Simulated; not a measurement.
According to the unnamed program at the PBE level (PAW), BeTe in the zinc blende structure (F-43m) relaxes to a = 5.664 Å. Be has 4 nearest neighbours from 2.45 Å (tetrahedral); Te has 4 nearest neighbours from 2.45 Å (tetrahedral). Its formation energy from the elements is -0.36 eV/atom, with no fitted shifts.

It is gapped at this level: 2.03 eV (indirect). The valence maximum lies at Γ and the conduction minimum at X (3 equivalent valleys). Gap from PBE with spin–orbit coupling: 1.74 eV. Electrons at the band edge weigh 0.26, 0.26, 1.9 mₑ (principal values).

The bulk modulus is 56.4 GPa.

Measured, for comparison: gap (eV) 2.80 [temperature not stated; as given in arXiv:1807.05623] against 2.03 (1.74 with spin–orbit coupling); a (Å) 5.626 [temperature not stated; as given in Fabio Bernardini, Maria Peressi, Vincenzo Fiorentini, Physical review. B, Condensed matter (2000), arXiv:cond-mat/0007180] against 5.664; B₀ (GPa) 67.0 [room temperature; as given in arXiv:2303.01780] against 56.4. The calculation is for a static lattice.

The PBE relaxation kept the symmetry of its start. The references are the lowest solids computed at this level, not always the standard phases. Spin–orbit coupling is left out wherever it is not named.

Potentials: the earlier of the program's two PAW sets.
